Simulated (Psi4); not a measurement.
# C4H4 (1-buten-3-yne): B3LYP/6-31G(d) (spherical functions)

What is the energy change on altering one bond length of C4H4 (1-buten-3-yne) at B3LYP/6-31G* (spherical functions)? 

The calculation is run with Psi4 1.11.

**What was measured.**

NIST CCCBDB quotes, for the gas: dipole moment 0.22 D.

How close the calculation comes is told below.

## 1. The structure to begin with

C4H4: 8 atoms, total charge 0, spin state singlet. SMILES: `C#CC=C`. The coordinates come from a PBE0-D4/def2-TZVP relaxation.

Bond lengths: C1–C2 1.203 Å, C2–C3 1.418 Å, C3–C4 1.332 Å, C1–H5 1.064 Å, C3–H6 1.087 Å, C4–H7 1.083 Å, C4–H8 1.083 Å. Angles: C1–C2–C3 178.4°, C2–C3–C4 124.2°, C2–C1–H5 179.5°, C2–C3–H6 116.0°, C4–C3–H6 119.8°, C3–C4–H7 120.7°, C3–C4–H8 121.4°, H7–C4–H8 117.8°.

## 2. Energy and forces at B3LYP/6-31G(d) (spherical functions)

The input, c4h4.inp:

```
memory 2200 MB

molecule {
  0 1
  C     -1.091410     1.580200    -0.894340
  C     -0.344360     0.836000    -0.315100
  C      0.557310    -0.009980     0.378930
  C      0.447630    -1.336260     0.433930
  H     -1.757270     2.231190    -1.409380
  H      1.379720     0.485740     0.888310
  H      1.169620    -1.929270     0.981270
  H     -0.361240    -1.857610    -0.063610
  symmetry c1
}

set globals {
  basis 6-31G*
  puream true
  e_convergence 1e-09
  d_convergence 1e-08
  scf_type pk
  dft_radial_points 99
  dft_spherical_points 590
}

e_tot, wfn = gradient('b3lyp', return_wfn=True)
oeprop(wfn, 'LOWDIN_CHARGES', 'QUADRUPOLE', 'WIBERG_LOWDIN_INDICES', title='B3LYP')
print_variables()
```

Launch:

```sh
psi4 -i c4h4.inp -o c4h4.out -n 1
```

c4h4.out:

```text
[...]
  Running in c1 symmetry.
[...]
  Nuclear repulsion =   90.450175795155275
[...]
  Multiplicity = 1
[...]
  Nalpha       = 14
  Nbeta        = 14
[...]
    Number of basis functions: 64
[...]
   @RKS iter   1:  -154.49056200258565   -4.36294e-01   9.83106e-03 DIIS/ADIIS
[...]
   @RKS iter  11:  -154.73001957392935   -1.19371e-12   4.40772e-09 DIIS
[...]
    Orbital Energies [Eh]
    ---------------------
    Doubly Occupied:
       1A    -10.205957     2A    -10.188649     3A    -10.183615
       4A    -10.176898     5A     -0.803790     6A     -0.729230
       7A     -0.618366     8A     -0.528977     9A     -0.491336
      10A     -0.446673    11A     -0.382459    12A     -0.333825
      13A     -0.272657    14A     -0.241818
[...]
  @RKS Final Energy:  -154.73001957392935
   => Energetics <=
    Nuclear Repulsion Energy =             90.4501757951552747
    One-Electron Energy =                -385.6827097798451405
    Two-Electron Energy =                 159.2204435340030386
    DFT Exchange-Correlation Energy =     -18.7179291232425022
    Empirical Dispersion Energy =           0.0000000000000000
    VV10 Nonlocal Energy =                  0.0000000000000000
    Total Energy =                       -154.7300195739293542
[...]
  -Total Gradient:
     Atom            X                  Y                   Z
    ------   -----------------  -----------------  -----------------
       1        0.008991485088    -0.009618253206     0.007035159592
       2       -0.006108747686     0.006210806884    -0.004755324633
       3       -0.002438352417    -0.007266224697    -0.000943001373
       4        0.000286504084     0.008563888281    -0.000642851362
       5        0.000981365020    -0.000693666539     0.000734490116
       6       -0.001756829229    -0.000568219291    -0.001130392833
       7       -0.000956435313     0.001766316253    -0.000826571404
       8        0.001000771180     0.001605488899     0.000528316488
[...]
 Multipole Moments:
 ------------------------------------------------------------------------------------
     Multipole            Electronic (a.u.)      Nuclear  (a.u.)        Total (a.u.)
 ------------------------------------------------------------------------------------
 L = 1.  Multiply by 2.5417464519 to convert [e a0] to [Debye]
 Dipole X            :         -0.6816995            0.7451945            0.0634950
 Dipole Y            :          1.7531751           -1.8506709           -0.0974958
 Dipole Z            :         -0.6333682            0.6859619            0.0525937
 Magnitude           :                                                    0.1276838
 L = 2.  Multiply by 1.3450342976 to convert [e a0^2] to [Debye ang]
 Quadrupole XX       :        -77.7673476           61.6162839          -16.1510637
 Quadrupole XY       :         70.5658795          -71.9060928           -1.3402132
[...]
```

It took 32 s on 1 thread of Intel Xeon at 2.50GHz (Skylake/Cascade Lake), shared host; peak memory 0.97 GiB.

## 3. The distorted shape, same level

The input, calc.dat:

```
memory 2200 MB

molecule molecule1 {
  0 1
  C     -0.991517     1.482537    -0.817073
  C     -0.244467     0.738337    -0.237833
  C      0.657203    -0.107643     0.456197
  C      0.547523    -1.433923     0.511197
  H     -1.757270     2.231190    -1.409380
  H      1.479613     0.388077     0.965577
  H      1.269513    -2.026933     1.058537
  H     -0.261347    -1.955273     0.013657
  units angstrom
  symmetry c1
}

set basis 6-31G*
set puream true
set e_convergence 1e-09
set d_convergence 1e-08
set scf_type pk
set dft_radial_points 99
set dft_spherical_points 590

result, w = gradient('b3lyp', return_wfn=True)
```

Launch:

```sh
psi4 -n 1 calc.dat calc.out
```

calc.out:

```text
[...]
  Running in c1 symmetry.
[...]
  Nuclear repulsion =   89.899816965977223
[...]
  Multiplicity = 1
[...]
  Nalpha       = 14
  Nbeta        = 14
[...]
    Number of basis functions: 64
[...]
   @RKS iter   1:  -154.46276761187659   -4.50791e-01   1.00647e-02 ADIIS/DIIS
[...]
   @RKS iter  11:  -154.71601743894453   -1.84741e-12   3.98413e-09 DIIS
[...]
    Orbital Energies [Eh]
    ---------------------
    Doubly Occupied:
       1A    -10.205364     2A    -10.189645     3A    -10.187766
       4A    -10.182731     5A     -0.802892     6A     -0.726627
       7A     -0.614720     8A     -0.511313     9A     -0.475190
      10A     -0.444541    11A     -0.381503    12A     -0.333080
      13A     -0.271841    14A     -0.240949
[...]
  @RKS Final Energy:  -154.71601743894453
   => Energetics <=
    Nuclear Repulsion Energy =             89.8998169659772230
    One-Electron Energy =                -384.6556953889364081
    Two-Electron Energy =                 158.7155690302984681
    DFT Exchange-Correlation Energy =     -18.6757080462837948
    Empirical Dispersion Energy =           0.0000000000000000
    VV10 Nonlocal Energy =                  0.0000000000000000
    Total Energy =                       -154.7160174389445331
[...]
 Multipole Moments:
 ------------------------------------------------------------------------------------
     Multipole            Electronic (a.u.)      Nuclear  (a.u.)        Total (a.u.)
 ------------------------------------------------------------------------------------
 L = 1.  Multiply by 2.5417464519 to convert [e a0] to [Debye]
 Dipole X            :         -0.6326985            0.6588034            0.0261049
 Dipole Y            :          1.7079192           -1.7662085           -0.0582892
 Dipole Z            :         -0.5957235            0.6191386            0.0234151
 Magnitude           :                                                    0.0680248
[...]
  -Total Gradient:
     Atom            X                  Y                   Z
    ------   -----------------  -----------------  -----------------
       1        0.061347253453    -0.060726963545     0.047524914971
       2       -0.006676111011     0.006682621259    -0.005186181246
       3       -0.002552752308    -0.007038545741    -0.001042804351
       4        0.000273100908     0.008526424870    -0.000648291253
       5       -0.050674592230     0.049760567492    -0.039216752105
       6       -0.001751993484    -0.000571550267    -0.001126789527
       7       -0.000965500605     0.001767548268    -0.000832842636
       8        0.001000371303     0.001600048995     0.000528579770
[...]
```

It took 31 s on 1 thread of Intel Xeon at 2.50GHz (Skylake/Cascade Lake), shared host; peak memory 0.97 GiB.

## 4. Summary of results

At B3LYP/6-31G* (spherical functions):

| quantity | value |
| --- | --- |
| first shape: total energy | -154.73002 Eh |
| first shape: dipole moment | 0.32 D |
| first shape: HOMO energy | -6.58 eV |
| first shape: LUMO energy | -0.65 eV |
| first shape: HOMO–LUMO gap | 5.93 eV |
| first shape: largest force on an atom | 0.768 eV/Å |
| distorted shape: total energy | -154.71602 Eh |
| distorted shape: dipole moment | 0.17 D |
| distorted shape: HOMO energy | -6.56 eV |
| distorted shape: LUMO energy | -0.61 eV |
| distorted shape: HOMO–LUMO gap | 5.94 eV |
| distorted shape: largest force on an atom | 5.067 eV/Å |
| energy change with the C1–H5 bond stretched from 1.064 to 1.224 Å | 0.381 eV |

With the C1–H5 bond stretched from 1.064 to 1.224 Å the energy rises by 0.38 eV (36.8 kJ/mol). The first shape isn't relaxed at this level, so the change isn't measured from a minimum. The largest force (first shape) is 0.77 eV/Å: the shape isn't a stationary point for this species at this level. The measured dipole moment is 0.22 D (NIST CCCBDB); the computed value is 0.10 D (48 %) too high.
